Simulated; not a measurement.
**B₂H₂ (singlet): correlated methods under varied settings at scale of all distances = 2.009**

Aim: run B₂H₂ (singlet) at one geometry under a spread of methods and options, and see what each costs and gives.

Computed with an electronic-structure code, Gaussian basis. Level: the settings change from run to run.

12 further runs of the same task are left out: 10 that didn't finish, 2 set aside as unsound or not needed.

### 1 What is computed

The geometry derives from a PBE0/def2-TZVP stationary point (not a proven minimum). All distances are scaled together.

4 atoms, charge 0, spin multiplicity 1.

Atoms are counted from 1 here; the program's logs count them from 0.

No contacts short enough for the rule that draws bonds.

### 2 MP2 on UHF/6-31G

in.yaml reads:

```yaml
crystal:
  periodic: [false, false, false]
  atoms:
    - {symbol: B, position_ang: [0.000000, 0.000000, 1.531903]}
    - {symbol: B, position_ang: [0.000000, 0.000000, -1.531903]}
    - {symbol: H, position_ang: [0.000000, 0.000000, 3.893952]}
    - {symbol: H, position_ang: [0.000000, 0.000000, -3.893952]}
basis:
  gaussian: {orbitals: 6-31G}
magnetization: {spin_polarized: true, initial_magnetization: 0}
correlation: {method: mp2, electrons: outside_noble_gas}
output: {forces: true}
```

On the command line:

```bash
dft run in.yaml --threads 1 --pin off --events-out ev --progress --plain --max-ram 2393MiB
```

The program printed (excerpt; [...] marks lines left out):

```text
Functional definition: HF
  name "HF"
  cite "Fock, Z. Phys. 61, 126 (1930) doi:10.1007/BF01340294"
  parent pbe
[...]
316 factors; integrals over basis functions are off by at most 1.5e-4 eV
[...]
mean field -1361.85966371 eV, -50.0474195399 hartree, gradient 2.9e-6 eV, S^2 1.463590; 33 other end points of the search recorded, 0 dependent functions left out
2 core orbitals not correlated: weight in the atoms' cores, before any rotation towards them, 1.000 or more for the frozen orbitals, at most 0.000 for the correlated occupied ones
reference -1361.85966371 eV, -50.0474195399 hartree; 4, 4 occupied and 16, 16 virtual orbitals, 316 factors
second order -1.52832157 eV of doubles, -0.00000000 eV of singles
[...]
Total energy: -1363.38798529 eV, -50.1035843217 hartree
Atom 0 at     0.000000     0.000000     1.531903 Å, force    -0.000000    -0.000000     0.983576 eV/Å
Atom 1 at     0.000000     0.000000    -1.531903 Å, force     0.000000    -0.000000    -0.983576 eV/Å
Atom 2 at     0.000000     0.000000     3.893952 Å, force    -0.000000     0.000000    -0.821690 eV/Å
Atom 3 at     0.000000     0.000000    -3.893952 Å, force     0.000000    -0.000000     0.821690 eV/Å
Dipole moment:     0.000000     0.000000     0.000000 e Å
```

Run time: 6 s. Hardware: 1 thread of Intel Xeon at 2.50GHz, shared host.

From the report: ⟨S²⟩ of the determinant 1.464 (pure singlet: 0.00). The determinant is far from a pure spin state, so its energy mixes those of several spin states (harmless only where they are near-degenerate, as at dissociation).

### 3 CASSCF(2,4)/def2-SVP

Edit in.yaml of step 2 so:

```diff
@@ -8,5 +8,3 @@
 basis:
-  gaussian: {orbitals: 6-31G}
-magnetization: {spin_polarized: true, initial_magnetization: 0}
-correlation: {method: mp2, electrons: outside_noble_gas}
-output: {forces: true}
+  gaussian: {orbitals: def2-SVP}
+correlation: {active_space: {window: {electrons: 2, orbitals: 4}}}
```

Same command.

The program printed:

```text
Functional definition: HF
  name "HF"
  cite "Fock, Z. Phys. 61, 126 (1930) doi:10.1007/BF01340294"
  parent pbe
  exchange = exact_x
  correlation = 0
390 factors; integrals over basis functions are off by at most 7.7e-4 eV
mean field evaluation 1: about -1355.3095 eV, gradient 1.8e1 eV
mean field evaluation 2: about -1355.3108 eV, gradient 1.8e1 eV
mean field evaluation 4: about -1358.8325 eV, gradient 1.5e0 eV
mean field evaluation 8: about -1358.8501 eV, gradient 1.8e-3 eV
mean field -1358.85006643 eV, -49.9368188796 hartree, gradient 8.0e-7 eV, S^2 0.000000; 0 other end points of the search recorded, 0 dependent functions left out
reference -1358.85006643 eV, -49.9368188796 hartree; 6, 6 occupied and 32, 32 virtual orbitals, 390 factors
state -1360.31933028 eV, -49.9908133302 hartree
Total energy: -1360.31933028 eV, -49.9908133302 hartree
```

It took 5.5 s on 1 thread of Intel Xeon at 2.50GHz, shared host.

From the report: 16 determinants; active occupations 1.75, 0.25, 0.00, 0.00.

### 4 CASCI(2,8)/6-31G

Edit in.yaml of step 3 so:

```diff
@@ -8,3 +8,4 @@
 basis:
-  gaussian: {orbitals: def2-SVP}
-correlation: {active_space: {window: {electrons: 2, orbitals: 4}}}
+  gaussian: {orbitals: 6-31G}
+correlation: {active_space: {window: {electrons: 2, orbitals: 8}, fixed_orbitals: true, states: [{multiplicity: 1, weights: [1, 0.5]}]}}
+output: {forces: true}
```

Same command.

The program printed (excerpt; [...] marks lines left out):

```text
Functional definition: HF
  name "HF"
  cite "Fock, Z. Phys. 61, 126 (1930) doi:10.1007/BF01340294"
  parent pbe
[...]
489 factors; integrals over basis functions are off by at most 9.1e-8 eV
[...]
mean field -1359.98072432 eV, -49.9783697909 hartree, gradient 2.4e-6 eV, S^2 0.000000; 0 other end points of the search recorded, 0 dependent functions left out
reference -1359.98072432 eV, -49.9783697909 hartree; 6, 6 occupied and 16, 16 virtual orbitals, 489 factors
state -1360.41400495 eV, -49.9942925603 hartree
state -1357.81968302 eV, -49.8989529877 hartree
[...]
WARN: the results are in doubt because the space or a class takes a part of the degenerate orbitals at 14.9888 eV
Total energy: -1359.54923098 eV, -49.9625127028 hartree
Atom 0 at     0.000000     0.000000     1.531903 Å, force    -0.000000    -0.000000     2.095232 eV/Å
Atom 1 at     0.000000     0.000000    -1.531903 Å, force    -0.000000    -0.000000    -2.095232 eV/Å
Atom 2 at     0.000000     0.000000     3.893952 Å, force    -0.000000     0.000000    -2.377087 eV/Å
Atom 3 at     0.000000     0.000000    -3.893952 Å, force     0.000000     0.000000     2.377087 eV/Å
Dipole moment:    -0.000000     0.000000    -0.000000 e Å
In doubt: the space or a class takes a part of the degenerate orbitals at 14.9888 eV
```

Wall time 0.8 s (1 thread of Intel Xeon at 2.50GHz, shared host).

From the report: 12 determinants; active occupations (of the averaged states) 1.60, 0.33, 0.04, 0.03, 0.00, 0.00, 0.00, 0.00. Mind the lines of doubt at the end of the log.

### 5 BCCD(T) on RHF/6-31++G**

Edit in.yaml of step 4 so:

```diff
@@ -8,4 +8,6 @@
 basis:
-  gaussian: {orbitals: 6-31G}
-correlation: {active_space: {window: {electrons: 2, orbitals: 8}, fixed_orbitals: true, states: [{multiplicity: 1, weights: [1, 0.5]}]}}
+  gaussian: {orbitals: "6-31++G**"}
+magnetization: {spin_polarized: false}
+correlation: {method: bccd_t, electrons: all}
+scf: {omitted_lower_state_checks: [cluster_reference]}
 output: {forces: true}
```

Launched as before.

The program printed (excerpt; [...] marks lines left out):

```text
Functional definition: HF
  name "HF"
  cite "Fock, Z. Phys. 61, 126 (1930) doi:10.1007/BF01340294"
  parent pbe
[...]
436 factors; integrals over basis functions are off by at most 5.6e-4 eV
[...]
mean field -1360.46529736 eV, -49.9961775216 hartree, gradient 4.1e-7 eV, S^2 0.000000; 0 other end points of the search recorded, 0 dependent functions left out; unrestricted orbitals would lower it
reference -1360.46529736 eV, -49.9961775216 hartree; 6, 6 occupied and 44, 44 virtual orbitals, 436 factors
second order -4.05446750 eV of doubles, -0.00000000 eV of singles
cycle   1  -5.12720815 eV  change    -1.1e0 eV  update   1.6e-1
[...]
cycle  16  -6.20147635 eV  change    5.8e-7 eV  update   1.3e-6
perturbative correction -0.28557674 eV, -0.0104947515 hartree
[...]
Total energy: -1366.95235045 eV, -50.2345723255 hartree
Atom 0 at     0.000000     0.000000     1.531903 Å, force     0.000000     0.000000     1.882337 eV/Å
Atom 1 at     0.000000     0.000000    -1.531903 Å, force    -0.000000     0.000000    -1.882337 eV/Å
Atom 2 at     0.000000     0.000000     3.893952 Å, force     0.000000    -0.000000    -1.559726 eV/Å
Atom 3 at     0.000000     0.000000    -3.893952 Å, force    -0.000000     0.000000     1.559726 eV/Å
Dipole moment:    -0.000000     0.000000    -0.000000 e Å
Checks for a lower state left out: cluster_reference
```

It took 6.5 s on 1 thread of Intel Xeon at 2.50GHz, shared host.

From the report: correlation -6.4871 eV; largest double amplitude 0.20.

### 6 NEVPT4(SD)(2,2)/6-31G

in.yaml reads:

```yaml
crystal:
  periodic: [false, false, false]
  atoms:
    - {symbol: B, position_ang: [0.000000, 0.000000, 1.531903]}
    - {symbol: B, position_ang: [0.000000, 0.000000, -1.531903]}
    - {symbol: H, position_ang: [0.000000, 0.000000, 3.893952]}
    - {symbol: H, position_ang: [0.000000, 0.000000, -3.893952]}
basis:
  gaussian: {orbitals: 6-31G}
correlation: {method: fic_nevpt4_sd, electrons: all, active_space: {window: {electrons: 2, orbitals: 2}}}
scf: {lower_state_search: off}
```

The command is unchanged.

The program printed (excerpt; [...] marks lines left out):

```text
Functional definition: HF
  name "HF"
  cite "Fock, Z. Phys. 61, 126 (1930) doi:10.1007/BF01340294"
  parent pbe
[...]
316 factors; integrals over basis functions are off by at most 1.5e-4 eV
[...]
mean field -1359.98075814 eV, -49.9783710337 hartree, gradient 2.4e-6 eV, S^2 0.000000; 0 other end points of the search recorded, 0 dependent functions left out
reference -1359.98075814 eV, -49.9783710337 hartree; 6, 6 occupied and 16, 16 virtual orbitals, 316 factors
state -1360.53264324 eV, -49.9986524368 hartree
state -1360.53264324 eV, -49.9986524368 hartree; corrected -1364.90794903 eV, -50.1594419591 hartree
Total energy: -1364.90794903 eV, -50.1594419591 hartree
Checks for a lower state left out: stability, starts, cluster_reference, orbital_swaps, neighbouring_geometries, increment
```

Run time: 0.86 s. Hardware: 1 thread of Intel Xeon at 2.50GHz, shared host.

From the report: 2 determinants; active occupations 1.92, 0.08.

### 7 NEVPT4(SD)(6,5)/6-31G

Edit in.yaml of step 6 so:

```diff
@@ -9,3 +9,3 @@
   gaussian: {orbitals: 6-31G}
-correlation: {method: fic_nevpt4_sd, electrons: all, active_space: {window: {electrons: 2, orbitals: 2}}}
-scf: {lower_state_search: off}
+hamiltonian: {pseudopotentials: {relativity: scalar}}
+correlation: {method: fic_nevpt4_sd, electrons: outside_noble_gas, active_space: {window: {electrons: 6, orbitals: 5}, states: [{multiplicity: 1, weights: [1, 1]}], root: 1}}
```

Launched as before.

The program printed (excerpt; [...] marks lines left out):

```text
Functional definition: HF
  name "HF"
  cite "Fock, Z. Phys. 61, 126 (1930) doi:10.1007/BF01340294"
  parent pbe
[...]
489 factors; integrals over basis functions are off by at most 9.1e-8 eV
[...]
mean field -1360.34043137 eV, -49.9915887811 hartree, gradient 2.4e-6 eV, S^2 0.000000; 0 other end points of the search recorded, 0 dependent functions left out; unrestricted orbitals would lower it
reference -1360.34043137 eV, -49.9915887811 hartree; 6, 6 occupied and 16, 16 virtual orbitals, 489 factors
state -1363.03363820 eV, -50.0905623066 hartree
state -1361.00620694 eV, -50.0160555820 hartree
state -1363.03363820 eV, -50.0905623066 hartree; corrected -1365.30429695 eV, -50.1740074764 hartree
state -1361.00620694 eV, -50.0160555820 hartree; corrected -1363.28408303 eV, -50.0997659840 hartree
state -1361.69962579 eV, -50.0415382548 hartree
state -1361.41963102 eV, -50.0312486367 hartree
state -1361.69962579 eV, -50.0415382548 hartree; corrected -1365.42099273 eV, -50.1782959673 hartree
state -1361.41963102 eV, -50.0312486367 hartree; corrected -1364.76736546 eV, -50.1542756082 hartree
state -1361.69962579 eV, -50.0415382548 hartree; corrected -1365.42099273 eV, -50.1782959673 hartree
state -1361.41963102 eV, -50.0312486367 hartree; corrected -1364.76736546 eV, -50.1542756082 hartree
state -1360.76753604 eV, -50.0072845880 hartree
state -1360.31575156 eV, -49.9906818147 hartree
state -1360.76753604 eV, -50.0072845880 hartree; corrected -1365.28711380 eV, -50.1733760074 hartree
state -1360.31575156 eV, -49.9906818147 hartree; corrected -1364.47909184 eV, -50.1436817481 hartree
state -1361.69962579 eV, -50.0415382548 hartree; corrected -1365.42099273 eV, -50.1782959673 hartree
state -1361.41963102 eV, -50.0312486367 hartree; corrected -1364.76736546 eV, -50.1542756082 hartree
[...]
WARN: the results are in doubt because another end's mean lies 0.460 eV lower, and its corrected mean 0.800 eV higher
Total energy: -1364.76736546 eV, -50.1542756082 hartree
Relativity: scalar
In doubt: another end's mean lies 0.460 eV lower, and its corrected mean 0.800 eV higher
```

Run time: 5.5 s. Hardware: 1 thread of Intel Xeon at 2.50GHz, shared host.

From the report: 52 determinants; active occupations (of the averaged states) 1.96, 1.73, 1.48, 0.54, 0.28. The program marks this result as in doubt; its last lines say why.

### 8 BCCD on UHF/6-31G

in.yaml reads:

```yaml
crystal:
  periodic: [false, false, false]
  atoms:
    - {symbol: B, position_ang: [0.000000, 0.000000, 1.531903]}
    - {symbol: B, position_ang: [0.000000, 0.000000, -1.531903]}
    - {symbol: H, position_ang: [0.000000, 0.000000, 3.893952]}
    - {symbol: H, position_ang: [0.000000, 0.000000, -3.893952]}
basis:
  gaussian: {orbitals: 6-31G, fitting: {mean_field: def2-universal-jkfit}}
magnetization: {spin_polarized: true, initial_magnetization: 0}
correlation: {method: bccd, electrons: outside_noble_gas}
scf: {omitted_lower_state_checks: [cluster_reference]}
```

Same command.

The program printed (excerpt; [...] marks lines left out):

```text
Functional definition: HF
  name "HF"
  cite "Fock, Z. Phys. 61, 126 (1930) doi:10.1007/BF01340294"
  parent pbe
[...]
186 factors; integrals over basis functions are off by at most 1.6e-1 eV
[...]
mean field -1361.85967759 eV, -50.0474200499 hartree, gradient 2.4e-6 eV, S^2 1.463307; 33 other end points of the search recorded, 0 dependent functions left out
2 core orbitals not correlated: weight in the atoms' cores, before any rotation towards them, 1.000 or more for the frozen orbitals, at most 0.000 for the correlated occupied ones
reference -1361.85967759 eV, -50.0474200499 hartree; 4, 4 occupied and 16, 16 virtual orbitals, 186 factors
second order -1.52853505 eV of doubles, -0.00000000 eV of singles
cycle   1  -2.18847110 eV  change   -6.6e-1 eV  update   1.0e-1
[...]
cycle  36  -3.50642791 eV  change    5.5e-7 eV  update   3.6e-6
Total energy: -1365.36610551 eV, -50.1762788989 hartree
Checks for a lower state left out: cluster_reference
```

Run time: 6 s. Hardware: 1 thread of Intel Xeon at 2.50GHz, shared host.

From the report: ⟨S²⟩ of the determinant 1.463 (pure singlet: 0.00); correlation -3.5064 eV; largest double amplitude 0.27. The determinant is far from a pure spin state, so its energy mixes those of several spin states (harmless only where they are near-degenerate, as at dissociation).

### 9 MRCISD+Q(2,5)/6-31G

in.yaml reads:

```yaml
crystal:
  periodic: [false, false, false]
  atoms:
    - {symbol: B, position_ang: [0.000000, 0.000000, 1.531903]}
    - {symbol: B, position_ang: [0.000000, 0.000000, -1.531903]}
    - {symbol: H, position_ang: [0.000000, 0.000000, 3.893952]}
    - {symbol: H, position_ang: [0.000000, 0.000000, -3.893952]}
basis:
  gaussian: {orbitals: 6-31G}
correlation: {method: fic_mrcisd_q, electrons: outside_noble_gas, active_space: {window: {electrons: 2, orbitals: 5}}}
accuracy: high
```

Launched as before.

The program printed (excerpt; [...] marks lines left out):

```text
Functional definition: HF
  name "HF"
  cite "Fock, Z. Phys. 61, 126 (1930) doi:10.1007/BF01340294"
  parent pbe
[...]
508 factors; integrals over basis functions are off by at most 4.2e-9 eV
[...]
mean field -1359.98072431 eV, -49.9783697904 hartree, gradient 2.9e-8 eV, S^2 0.000000; 0 other end points of the search recorded, 0 dependent functions left out; unrestricted orbitals would lower it
reference -1359.98072431 eV, -49.9783697904 hartree; 6, 6 occupied and 16, 16 virtual orbitals, 508 factors
state -1361.46891072 eV, -50.0330596322 hartree
contracted CI cycle   1: correlation 0.00000000 eV, 0.0000000000 hartree, residual 9.10e0 eV
contracted CI cycle   2: correlation -3.08777994 eV, -0.1134738199 hartree, residual 3.24e0 eV
contracted CI cycle   3: correlation -3.43655882 eV, -0.1262912074 hartree, residual 1.22e0 eV
[...]
contracted CI cycle  13: correlation -3.50732173 eV, -0.1288916962 hartree, residual 3.55e-4 eV
contracted CI cycle  14: correlation -3.50732173 eV, -0.1288916963 hartree, residual 1.50e-4 eV
contracted CI cycle  15: correlation -3.50732173 eV, -0.1288916963 hartree, residual 7.13e-5 eV
contracted CI cycle  16: correlation -3.50732173 eV, -0.1288916963 hartree, residual 3.18e-5 eV
contracted CI cycle  17: correlation -3.50732173 eV, -0.1288916963 hartree, residual 1.33e-5 eV
contracted CI cycle  18: correlation -3.50732173 eV, -0.1288916963 hartree, residual 4.98e-6 eV
contracted CI cycle  19: correlation -3.50732173 eV, -0.1288916963 hartree, residual 1.70e-6 eV
contracted CI cycle  20: correlation -3.50732173 eV, -0.1288916963 hartree, residual 5.71e-7 eV
contracted CI cycle  21: correlation -3.50732173 eV, -0.1288916963 hartree, residual 2.13e-7 eV
state -1361.46891072 eV, -50.0330596322 hartree; corrected -1365.70940778 eV, -50.1888950250 hartree
Total energy: -1365.70940778 eV, -50.1888950250 hartree
```

Wall time 5 s (1 thread of Intel Xeon at 2.50GHz, shared host).

From the report: 17 determinants; active occupations 1.73, 0.27, 0.00, 0.00, 0.00.

### 10 BCCD(T) on RHF/cc-pVDZ

Edit in.yaml of step 9 so:

```diff
@@ -8,4 +8,6 @@
 basis:
-  gaussian: {orbitals: 6-31G}
-correlation: {method: fic_mrcisd_q, electrons: outside_noble_gas, active_space: {window: {electrons: 2, orbitals: 5}}}
-accuracy: high
+  gaussian: {orbitals: cc-pVDZ}
+magnetization: {spin_polarized: false}
+correlation: {method: bccd_t, electrons: all, diis_vectors: 12}
+scf: {lower_state_search: off}
+output: {forces: true}
```

Launched as before.

The program printed (excerpt; [...] marks lines left out):

```text
Functional definition: HF
  name "HF"
  cite "Fock, Z. Phys. 61, 126 (1930) doi:10.1007/BF01340294"
  parent pbe
[...]
350 factors; integrals over basis functions are off by at most 2.3e-3 eV
[...]
mean field -1360.54076032 eV, -49.9989507340 hartree, gradient 2.5e-6 eV, S^2 0.000000; 0 other end points of the search recorded, 0 dependent functions left out; unrestricted orbitals would lower it
reference -1360.54076032 eV, -49.9989507340 hartree; 6, 6 occupied and 32, 32 virtual orbitals, 350 factors
second order -4.03490072 eV of doubles, -0.00000000 eV of singles
cycle   1  -5.20697393 eV  change    -1.2e0 eV  update   1.5e-1
[...]
cycle  16  -6.27235268 eV  change    1.6e-6 eV  update   1.2e-6
perturbative correction -0.28348482 eV, -0.0104178748 hartree
[...]
Total energy: -1367.09659781 eV, -50.2398733182 hartree
Atom 0 at     0.000000     0.000000     1.531903 Å, force     0.000000    -0.000000     1.999121 eV/Å
Atom 1 at     0.000000     0.000000    -1.531903 Å, force     0.000000    -0.000000    -1.999121 eV/Å
Atom 2 at     0.000000     0.000000     3.893952 Å, force    -0.000000    -0.000000    -1.636763 eV/Å
Atom 3 at     0.000000     0.000000    -3.893952 Å, force     0.000000    -0.000000     1.636763 eV/Å
Dipole moment:    -0.000000     0.000000     0.000000 e Å
Checks for a lower state left out: starts, cluster_reference, orbital_swaps, neighbouring_geometries, increment
```

Wall time 2.8 s (1 thread of Intel Xeon at 2.50GHz, shared host).

From the report: correlation -6.5558 eV; largest double amplitude 0.24.

### 11 The runs in one table

Where basis and cores are those of an earlier FCI/6-31G run (-1365.5373 eV), and the state is the same kind, the miss against it is given. † marks a result that the program doubts.

```
                                                                 level         correlated  functions  energy (eV)  from FCI (meV)    time
                                                      MP2 on UHF/6-31G  outside noble gas         22   -1363.3880          2149.3     6 s
                                                  CASSCF(2,4)/def2-SVP                            38   -1360.3193                   5.5 s
                           CASCI(2,8)/6-31G (mean of several states) †                            22   -1359.5492                   0.8 s
                                              BCCD(T) on RHF/6-31++G**                all         50   -1366.9524                   6.5 s
                                                 NEVPT4(SD)(2,2)/6-31G                all         22   -1364.9079                  0.86 s
NEVPT4(SD)(6,5)/6-31G (excited root 1 of an average, relativity set) †  outside noble gas         22   -1364.7674                   5.5 s
                                                     BCCD on UHF/6-31G  outside noble gas         22   -1365.3661           171.2     6 s
                                                   MRCISD+Q(2,5)/6-31G  outside noble gas         22   -1365.7094          -172.1     5 s
                                                BCCD(T) on RHF/cc-pVDZ                all         38   -1367.0966                   2.8 s
```

### 12 What came out

| quantity | value |
| --- | --- |
| runs | 9 |
| quickest | CASCI(2,8)/6-31G (mean of several states) †, 0.8 s |
| slowest | BCCD(T) on RHF/6-31++G**, 6.5 s |

Total energies in different bases, with other cores or another treatment of relativity can't be set against each other. BCCD(T) on RHF/6-31++G** took 8 times as long as CASCI(2,8)/6-31G (mean of several states) †; the jobs differ in more than the method. Among the correlated runs with a miss given, it spans -172 to +2149 meV.
